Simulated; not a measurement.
**CaS, first-principles data**

CaS:
```
CELL_PARAMETERS angstrom
      0.00000     2.85601     2.85601
      2.85601     0.00000     2.85601
      2.85601     2.85601     0.00000
ATOMIC_POSITIONS crystal
  Ca 0.00000 0.00000 0.00000
  S  0.50000 0.50000 0.50000
```

Space group Fm-3m (No. 225), rock salt; conventional cell a = b = c = 5.712 Å, α = β = γ = 90.00°.

Method: plane-wave PAW PBE. Structure relaxed to zero pressure with the same functional. Other levels are named where they apply.

### Cell and energy

| Property | Value |
|---|---|
| Volume per atom | 23.30 Å³ |
| Density | 2.57 g/cm³ |
| Formation energy from the elements (no fitted shifts) | -2.17 eV/atom |

### Electronic structure

| Item | Value |
|---|---|
| Band gap | 2.38 eV (indirect) |
| Valence-band maximum | at Γ |
| Conduction-band minimum | at X (3 equivalent valleys) |
| Smallest direct gap on the standard path | 3.18 eV |
| Electron effective mass | 0.31, 0.31, 1.4 mₑ (principal values) |
| Hole effective mass, band 1 of 3 at the edge | 1.2 along [100], 1.2 along [110], 0.87 along [111] (mₑ) |
| Hole effective mass, band 2 of 3 at the edge | 1.2 along [100], 0.76 along [110], 0.87 along [111] (mₑ) |
| Hole effective mass, band 3 of 3 at the edge | 0.23 along [100], 0.26 along [110], 0.27 along [111] (mₑ) |
| HSE06 gap on the PBE cell | 3.43 eV |

### Mechanics

| Quantity | Result |
|---|---|
| Bulk modulus (Birch–Murnaghan fit) | 57.0 GPa |
| Pressure derivative B′ | 4.1 |
| Elastic constants (relaxed ions, GPa) | C11 = 123, C12 = 23.9, C44 = 33.6 |
| Mechanical stability | stable (all eigenvalues of C positive) |
| Hill bulk and shear moduli | 57.0 and 39.3 GPa |
| Young's modulus | 95.9 GPa |
| Poisson's ratio | 0.22 |
| Debye temperature from the elastic constants | 451 K |

### Dielectric response

| Property | Result |
|---|---|
| Electronic dielectric constant ε∞ (DFPT) | 4.99 |
| Static dielectric constant ε0 (ions relaxed, cell fixed) | 12.2 |
| Born charges (a third of the trace) | Ca +2.37, S -2.37 e |

### Phonons

| Item | Value |
|---|---|
| Highest zone-centre frequency (without LO–TO term) | 215 cm^-1 |
| Zone-centre stability | no imaginary mode at Γ |
| Dynamical stability on the path | stable (no imaginary branch) |
| Zero-point energy | 35.7 meV/atom |
| Vibrational entropy at 300 K | 29.1 J/(K·mol of atoms) |

### Charges

| Item | Result |
|---|---|
| Bader charges | Ca +1.47, S -1.47 e |

Measured values beside these (the calculation is for a static lattice, so differences also hold thermal and zero-point effects unless the basis says static lattice):

| quantity | measured | PBE | basis and source |
|---|---|---|---|
| gap (eV) | 4.43 | 2.38; HSE06 3.43 | temperature not stated; as given in David Waroquiers, Aurélien Lherbier, Anna Miglio et al., Physical Review B (2013), arXiv:1302.6756 |
| a (Å) | 5.689 | 5.712 | room temperature; as given in M J Lucero, T M Henderson, G E Scuseria, Journal of Physics Condensed Matter (2012), arXiv:1111.4515 |
| B₀ (GPa) | 64.0 | 57.0 | temperature not stated; as given in S. C. Rakesh Roshan, N. Yedukondalu, Rajmohan Muthaiah et al., ACS Applied Energy Materials (2021), arXiv:2110.13857 |
| ω_TO (cm⁻¹) | 229 | 215 | temperature not stated; as given in Artem Chmeruk, Maribel Núñez-Valdez, Applied Physics A (2023), arXiv:2212.11645 |
| ΔH_f (eV/atom) | -2.45 | -2.17 | room temperature; 298 K; as given in Yubo Zhang, Daniil A. Kitchaev, Julia Yang et al., npj Computational Materials (2018), doi:10.1038/s41524-018-0065-z |

Symmetry was held in the PBE relaxation. The references are the lowest solids computed at this level, not always the standard phases.

Potentials: the later of the program's two PAW sets.
